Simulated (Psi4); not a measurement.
# C2H4O (SMILES CC=O) at B3LYP/6-31G(d) (Cartesian functions)

Aim: the vertical ionisation energy of C2H4O at B3LYP/6-31G* (Cartesian functions), from 2 runs. 

The calculation is run with Psi4 1.11.

1 further run of the same task is left out (set aside as unsound or not needed).

**What was measured.**

NIST CCCBDB quotes, for the gas: dipole moment 2.69 D.

The results are compared with them further down.

### 1 The molecule

The species is C2H4O (7 atoms), meant as a singlet with charge 0. SMILES: `CC=O`. Geometry: relaxed at PBE0-D4/def2-TZVP.

Bond lengths: C1–C2 1.494 Å, C2–O3 1.200 Å, C1–H4 1.095 Å, C1–H5 1.089 Å, C1–H6 1.095 Å, C2–H7 1.113 Å. Angles: C1–C2–O3 124.8°, C1–C2–H7 115.0°, O3–C2–H7 120.2°, C2–C1–H4 109.4°, C2–C1–H5 110.9°, C2–C1–H6 109.4°, H4–C1–H5 110.2°, H4–C1–H6 106.5°, H5–C1–H6 110.2°.

### 2 A single-point energy at B3LYP/6-31G(d) (Cartesian functions)

File c2h4o.dat:

```
memory 2.2 GB

molecule system {
  C
  C 1 1.494248
  O 2 1.199862 1 124.75083
  H 1 1.094641 2 109.40858 3 121.81786
  H 1 1.089023 4 110.221 2 122.25483
  H 1 1.094632 5 110.22213 4 -117.31307
  H 2 1.112725 3 120.2211 1 -179.99904
  units angstrom
  symmetry c1
  no_reorient
  no_com
}

set globals {
  basis 6-31G*
  puream false
  e_convergence 1e-09
  d_convergence 1e-08
  scf_type pk
  dft_radial_points 99
  dft_spherical_points 590
}

energy("b3lyp")
```

The run is started by

```console
$ psi4 -n 1 c2h4o.dat c2h4o.out
```

c2h4o.out:

```text
[...]
  Running in c1 symmetry.
[...]
  Nuclear repulsion =   69.998185879782767
[...]
  Multiplicity = 1
[...]
  Nalpha       = 12
  Nbeta        = 12
[...]
    Number of basis functions: 53
[...]
   @RKS iter   1:  -153.61950618356556   -3.04374e-01   1.27660e-02 ADIIS/DIIS
[...]
   @RKS iter  11:  -153.82976019747542   -1.10845e-12   3.26714e-09 DIIS
[...]
    Orbital Energies [Eh]
    ---------------------
    Doubly Occupied:
       1A    -19.149027     2A    -10.278838     3A    -10.195978
       4A     -1.051770     5A     -0.756809     6A     -0.580440
       7A     -0.479361     8A     -0.447435     9A     -0.435575
      10A     -0.399642    11A     -0.365865    12A     -0.254358
[...]
  @RKS Final Energy:  -153.82976019747542
   => Energetics <=
    Nuclear Repulsion Energy =             69.9981858797827670
    One-Electron Energy =                -346.7104283825660218
    Two-Electron Energy =                 139.7941663899231060
    DFT Exchange-Correlation Energy =     -16.9116840846152314
    Empirical Dispersion Energy =           0.0000000000000000
    VV10 Nonlocal Energy =                  0.0000000000000000
    Total Energy =                       -153.8297601974754230
[...]
 Multipole Moments:
 ------------------------------------------------------------------------------------
     Multipole            Electronic (a.u.)      Nuclear  (a.u.)        Total (a.u.)
 ------------------------------------------------------------------------------------
 L = 1.  Multiply by 2.5417464519 to convert [e a0] to [Debye]
 Dipole X            :         -0.0000112            0.0000083           -0.0000030
 Dipole Y            :         -1.5379462            2.2596124            0.7216662
 Dipole Z            :          3.0353250           -3.7676979           -0.7323729
 Magnitude           :                                                    1.0281888
[...]
```

It took 12 s on 1 thread of Intel Xeon Platinum 8259CL at 2.50GHz (Skylake/Cascade Lake), shared host; peak memory 0.81 GiB.

### 3 The doublet cation: energy and gradient at UB3LYP/6-31G(d) (Cartesian functions)

File job.inp:

```
memory 2.2 GB

molecule geom {
  1 2
  C
  C 1 1.494248
  O 2 1.199862 1 124.75083
  H 1 1.094641 2 109.40858 3 121.81786
  H 1 1.089023 4 110.221 2 122.25483
  H 1 1.094632 5 110.22213 4 -117.31307
  H 2 1.112725 3 120.2211 1 -179.99904
  symmetry c1
}

set globals {
  reference            uks
  puream               false
  e_convergence        1e-09
  d_convergence        1e-08
  scf_type             pk
  dft_radial_points    99
  dft_spherical_points 590
  maxiter              100
}

energy_value, wavefunction = gradient('b3lyp/6-31G*', return_wfn=True)
oeprop(wavefunction, 'WIBERG_LOWDIN_INDICES', 'DIPOLE', 'LOWDIN_CHARGES', title='B3LYP')
```

The run is started by

```console
$ psi4 -n 1 job.inp job.out
```

job.out, shortened:

```text
[...]
  Running in c1 symmetry.
[...]
  Nuclear repulsion =   69.998185879782767
[...]
  Multiplicity = 2
[...]
  Nalpha       = 12
  Nbeta        = 11
[...]
    Number of basis functions: 53
[...]
   @UKS iter   1:  -153.36620915044998   -5.10774e-02   8.29200e-03 ADIIS/DIIS
[...]
   @UKS iter  14:  -153.46232442565721   -5.11591e-13   6.17185e-09 DIIS
[...]
   @S^2 Observed:                7.566798411E-01
[...]
  @UKS Final Energy:  -153.46232442565721
   => Energetics <=
    Nuclear Repulsion Energy =             69.9981858797827670
    One-Electron Energy =                -339.0407559649164568
    Two-Electron Energy =                 132.1758458242780137
    DFT Exchange-Correlation Energy =     -16.5956001648015707
    Empirical Dispersion Energy =           0.0000000000000000
    VV10 Nonlocal Energy =                  0.0000000000000000
    Total Energy =                       -153.4623244256572150
[...]
  -Total Gradient:
     Atom            X                  Y                   Z
    ------   -----------------  -----------------  -----------------
       1        0.000003302396     0.010630371278     0.017584076374
       2        0.000000207691    -0.012712512972     0.007475160270
       3        0.000000260862     0.005034220519    -0.008120386101
       4        0.004487620658    -0.003046628922    -0.004157830994
       5       -0.000000537614     0.002137351494    -0.000268802138
       6       -0.004491359035    -0.003048717883    -0.004154116932
       7        0.000000505121     0.001009592434    -0.008356234516
[...]
 Multipole Moments:
 ------------------------------------------------------------------------------------
     Multipole            Electronic (a.u.)      Nuclear  (a.u.)        Total (a.u.)
 ------------------------------------------------------------------------------------
 L = 1.  Multiply by 2.5417464519 to convert [e a0] to [Debye]
 Dipole X            :         -0.0000122            0.0000083           -0.0000039
 Dipole Y            :         -1.2878456            2.2596124            0.9717668
 Dipole Z            :          3.3117230           -3.7676979           -0.4559749
 Magnitude           :                                                    1.0734262
[...]
```

It took 26 s on 1 thread of Intel Xeon Platinum 8259CL at 2.50GHz (Skylake/Cascade Lake), shared host; peak memory 0.81 GiB.

### 4 What came out

Level: B3LYP/6-31G* (Cartesian functions).

| quantity | value |
| --- | --- |
| singlet C2H4O: total energy | -153.82976 Eh |
| singlet C2H4O: dipole moment | 2.61 D |
| singlet C2H4O: HOMO energy | -6.92 eV |
| singlet C2H4O: LUMO energy | -0.49 eV |
| singlet C2H4O: HOMO–LUMO gap | 6.43 eV |
| doublet cation: total energy | -153.46232 Eh |
| doublet cation: HOMO energy (highest over α and β) | -17.38 eV |
| doublet cation: LUMO energy (lowest over α and β) | -13.05 eV |
| doublet cation: ⟨S²⟩ | 0.757 |
| doublet cation: largest force on an atom | 1.057 eV/Å |
| vertical ionisation energy (to the doublet cation) | 9.998 eV |

In words: The vertical ionisation energy comes to 10.00 eV (965 kJ/mol). −ε(HOMO) before ionisation, 6.92 eV, is 3.08 eV below this ionisation energy. At B3LYP/6-31G*: The measured dipole moment is 2.69 D (NIST CCCBDB); the computed value is 0.08 D (2.8 %) too low.
